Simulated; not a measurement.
Data sheet: Cd (DFT)

Cd:
```xyz
2
Lattice="2.9788 0.0000 0.0000 -1.4894 2.5798 0.0000 0.0000 0.0000 5.5526" Properties=species:S:1:pos:R:3 pbc="T T T"
Cd     0.0000     1.7198     4.1644
Cd     1.4894     0.8599     1.3881
```

Space group P6_3/mmc (No. 194), hcp (Mg type); conventional cell a = b = 2.979 Å, c = 5.553 Å, α = β = 90.00°, γ = 120.00°.

Method: r²SCAN+D4 in a plane-wave PAW code. Structure relaxed to zero pressure with the same functional. Other levels are named where they apply.

### Cell and energy

```yaml
volume_per_atom: 21.33 Å³
density: 8.75 g/cm³
```

### Electronic structure

```yaml
electronic_character: metallic (no gap)
Density of states at the Fermi level: 0.20 states/eV per atom (mean over ±0.08 eV)
```

### Mechanics

```yaml
Bulk modulus (Birch–Murnaghan fit): 508 kbar
Pressure derivative B′: 8.4
Elastic constants (relaxed ions, GPa): C11 = 108, C12 = 51.0, C13 = 46.1, C33 = 44.5, C44 = 18.8
mechanical_stability: stable (all eigenvalues of C positive)
hill_bulk_and_shear_moduli: 52.6 and 18.8 GPa
Young's modulus: 50.4 GPa
Poisson's ratio: 0.34
debye_temperature_from_the_elastic_constants: 177 K
```

Measured values beside these (the calculation is for a static lattice, so differences also hold thermal and zero-point effects unless the basis says static lattice):

| quantity | measured | r²SCAN+D4 | basis and source |
|---|---|---|---|
| V (Å³/atom) | 21.01 | 21.33 | static lattice; 0 K; as given in K. Lejaeghere, V. Van Speybroeck, G. Van Oost et al., Critical reviews in solid state and materials sciences (2013), arXiv:1204.2733 |
| B₀ (GPa) | 53.8 | 50.8 | static lattice; 0 K; zero-point energy and finite temperature contributions removed; as given in Vázquez-Parga, Fernández-Martínez, Viñes, J. Chem. Theory Comput. (2023), doi:10.1021/acs.jctc.3c00612 |
| C11 (GPa) | 114 | 108 | temperature not stated; as given in Daniel N. Blaschke, Materials (2019), arXiv:1902.02451 |
| C12 (GPa) | 39.5 | 51.0 | temperature not stated; as given in Daniel N. Blaschke, Materials (2019), arXiv:1902.02451 |
| C13 (GPa) | 39.9 | 46.1 | temperature not stated; as given in Daniel N. Blaschke, Materials (2019), arXiv:1902.02451 |
| C33 (GPa) | 50.9 | 44.5 | temperature not stated; as given in Daniel N. Blaschke, Materials (2019), arXiv:1902.02451 |
| C44 (GPa) | 19.9 | 18.8 | temperature not stated; as given in Daniel N. Blaschke, Materials (2019), arXiv:1902.02451 |

Symmetry was held in the r²SCAN+D4 relaxation. The pairwise dispersion correction was not fitted to metals. As this level gives no gap, shear constants depend on the k-mesh and smearing (Fermi–Dirac, 0.1 eV here). Axis ratios of metals converge slowly with the k-mesh, so a and c are less sure than the volume. On the denser mesh and wider smearing of the elastic run this cell carries a stress of 0.6 GPa. Spin–orbit coupling is left out wherever it is not named.

Potentials: the later of the program's two PAW sets.
